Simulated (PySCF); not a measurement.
# `O=C=O`: ΔSCF against reference XPS values

Measured values to reproduce (core binding energies): C 1s of C2 297.69 eV [1]; C 1s of C2 297.70 eV [2]; C 1s of C2 297.70 eV [3]; C 1s of C2 297.70 eV [4]; O 1s of O1/O3 541.28 eV [8]; O 1s of O1/O3 541.32 eV [3]; O 1s of O1/O3 541.32 eV [4]; O 1s of O1/O3 541.34 eV [1]. Sources and the comparison follow the method.

CO2.
Numbering: `[O:1]=[C:2]=[O:3]`

Method used: delta-SCF UKS SCAN, pcX-2 on the ionised atom, pcseg-1 elsewhere, spin-free X2C in PySCF 2.14.0. These are vertical core ionisation energies against the vacuum level, from separate self-consistent calculations with and without the core hole.

```tsv
atom	environment	level	this calculation (eV)	reference (eV)	difference (eV)	source
C2	central carbon of cumulated double bonds	C 1s	297.58	297.69	-0.11	[1]
C2	central carbon of cumulated double bonds	C 1s	297.58	297.70	-0.12	[2]
C2	central carbon of cumulated double bonds	C 1s	297.58	297.70	-0.12	[3]
C2	central carbon of cumulated double bonds	C 1s	297.58	297.70	-0.12	[4]
C2	central carbon of cumulated double bonds	C 1s	297.58	297.71	-0.13	[5]
C2	central carbon of cumulated double bonds	C 1s	297.58	297.78	-0.20	[6]
C2	central carbon of cumulated double bonds	C 1s	297.58	299.04	-1.46	[7]
O1/O3	oxygen bonded to C	O 1s	541.30	541.24	+0.06	[5]
O1/O3	oxygen bonded to C	O 1s	541.30	541.28	+0.02	[8]
O1/O3	oxygen bonded to C	O 1s	541.30	541.32	-0.02	[3]
O1/O3	oxygen bonded to C	O 1s	541.30	541.32	-0.02	[4]
O1/O3	oxygen bonded to C	O 1s	541.30	541.34	-0.04	[1]
O1/O3	oxygen bonded to C	O 1s	541.30	541.41	-0.11	[6]
O1/O3	oxygen bonded to C	O 1s	541.30	543.14	-1.84	[7]
```

[1] measured, gas; Zheng, Zhang, Jin, Southworth, Cheng, Phys. Chem. Chem. Phys. 2022, 24, 13587
[2] measured, gas; Wang, Chong, Molecules 2025, 30, 2887 (The role of exchange energy in modeling core-electron binding energies of strongly polar bonds) Note: vertical.
[3] measured, gas; CORE65 (Golze, Keller, Rinke, J. Phys. Chem. Lett. 2020, 11, 1840), as tabulated in Jana, Herbert, J. Chem. Phys. 2023, 158, 094111, SI
[4] measured, gas; Reference energies for non-relativistic core ionization potentials, arXiv:2604.05920
[5] computed, CVS-FCI/ACVTZ, gas; Reference energies for non-relativistic core ionization potentials, arXiv:2604.05920 Note: vertical, non-relativistic; basis ACVTZ (aug-cc-pCVXZ family as the paper defines it).
[6] computed, CVS-ΔCCSD(T)+ΔCVS, SFX2C-1e, CBS(cc-pCVXZ, X=T,Q,5), gas; Zheng, Zhang, Jin, Southworth, Cheng, Phys. Chem. Chem. Phys. 2022, 24, 13587
[7] computed, CVS-FCI/ACVDZ, gas; Reference energies for non-relativistic core ionization potentials, arXiv:2604.05920 Note: vertical, non-relativistic; basis ACVDZ (aug-cc-pCVXZ family as the paper defines it).
[8] measured, gas; Chong, Molecules 2021, 26, 1947 (electron spectra of vapor-phase indole and four azaindoles)

Task: How far is it from the measured entries?

Result: Over the 5 different measured values (2 distinct lines) the mean signed difference is -0.05 eV, the mean unsigned one 0.06 eV and the largest 0.12 eV; the computed references in the table aren't counted. The calculation is vertical and has no vibrational structure, and measured positions depend on the energy calibration.

Atoms equivalent by their bonding share one computed value, that of the first of them. Geometry: PBE0-D3(BJ)/def2-SVP; no solvent, vibrations or thermal averaging.

Time and hardware: the PySCF run behind this (3 atoms in its input) took 3.1 s (wall time) on one thread (processor not recorded).
